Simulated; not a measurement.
In plane-wave PAW PBE, Mg in the hcp (Mg type) structure (P6_3/mmc) relaxes to a = 3.210 Å, c = 5.140 Å. Mg has 12 nearest neighbours from 3.17 Å (anticuboctahedral).

Electronic character: metallic (no gap).

The bulk modulus is 35.9 GPa. The relaxed-ion elastic constants in GPa are C11 = 60.7, C12 = 25.2, C13 = 21.3, C33 = 68.6, C44 = 18.4. The elastic constants imply a Debye temperature near 383 K.

Measured, for comparison: V (Å³/atom) 22.65 [static lattice; 0 K; as given in K. Lejaeghere, V. Van Speybroeck, G. Van Oost et al., Critical reviews in solid state and materials sciences (2013), arXiv:1204.2733] against 22.93; B₀ (GPa) 38.6 [static lattice; 0 K; as given in K. Lejaeghere, V. Van Speybroeck, G. Van Oost et al., Critical reviews in solid state and materials sciences (2013), arXiv:1204.2733] against 35.9; C11 (GPa) 63.5 [0 K or low temperature; 0 K; as given in arXiv:2305.03577] against 60.7. The calculation is for a static lattice.

Symmetry was held in the PBE relaxation. As this level gives no gap, shear constants depend on the k-mesh and smearing (Fermi–Dirac, 0.1 eV here). Axis ratios of metals converge slowly with the k-mesh, so a and c are less sure than the volume. On the denser mesh and wider smearing of the elastic run this cell carries a stress of 0.5 GPa.

Potentials: the earlier of the program's two PAW sets.
